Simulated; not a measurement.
## BeTe: computed property card

BeTe:
```yaml
crystal:
  lattice:
    - [0.00000, 2.83199, 2.83199]
    - [2.83199, 0.00000, 2.83199]
    - [2.83199, 2.83199, 0.00000]
  atoms:
    - { symbol: Be, position: [0.00000, 0.00000, 0.00000] }
    - { symbol: Te, position: [0.25000, 0.25000, 0.25000] }
```

Space group F-43m (No. 216), zinc blende; conventional cell a = 5.664 Å, b = 5.664 Å, c = 5.664 Å, α = 90.00°, β = 90.00°, γ = 90.00°.

Method: plane-wave PAW PBE. Geometry: relaxed at this level of theory. Other levels are named where they apply.

### Cell and energy

```json
{
 "volume_per_atom": "22.71 Å³",
 "density": "4.99 g/cm³",
 "Formation energy from the elements (no fitted shifts)": "-362 meV/atom"
}
```

### Electronic structure

```json
{
 "band_gap": "2.03 eV (indirect)",
 "valence_band_maximum": "at Γ",
 "conduction_band_minimum": "at X (3 equivalent valleys)",
 "smallest_direct_gap_on_the_standard_path": "3.64 eV",
 "electron_effective_mass": "0.26, 0.26, 1.9 mₑ (principal values)",
 "Electron effective mass with spin–orbit coupling": "0.26, 0.26, 1.9 mₑ (principal values)",
 "Hole effective mass, band 1 of 3 at the edge": "0.35 along [100], 2.6 along [110], 0.84 along [111] (mₑ)",
 "Hole effective mass, band 2 of 3 at the edge": "0.35 along [100], 0.35 along [110], 0.84 along [111] (mₑ)",
 "Hole effective mass, band 3 of 3 at the edge": "0.20 along [100], 0.13 along [110], 0.12 along [111] (mₑ)",
 "Hole effective mass with spin–orbit coupling, band 1 of 2 at the edge": "0.32 along [100], 0.62 along [110], 0.77 along [111] (mₑ)",
 "Hole effective mass with spin–orbit coupling, band 2 of 2 at the edge": "0.21 along [100], 0.16 along [110], 0.15 along [111] (mₑ)",
 "Gap with spin–orbit coupling": "1.74 eV"
}
```

### Mechanics

```json
{
 "Bulk modulus (Birch–Murnaghan fit)": "56.4 GPa",
 "Pressure derivative B′": "4.0"
}
```

Measured values beside these (the calculation is for a static lattice, so differences also hold thermal and zero-point effects unless the basis says static lattice):

| quantity | measured | PBE | basis and source |
|---|---|---|---|
| gap (eV) | 2.80 | 2.03 (1.74 with spin–orbit coupling) | temperature not stated; as given in arXiv:1807.05623 |
| a (Å) | 5.626 | 5.664 | temperature not stated; as given in Fabio Bernardini, Maria Peressi, Vincenzo Fiorentini, Physical review. B, Condensed matter (2000), arXiv:cond-mat/0007180 |
| B₀ (GPa) | 67.0 | 56.4 | room temperature; as given in arXiv:2303.01780 |

The cell was relaxed with PBE under the symmetry of its start. The references are the lowest solids computed at this level, not always the standard phases. Spin–orbit coupling is left out wherever it is not named.

Potentials: the earlier of the program's two PAW sets.
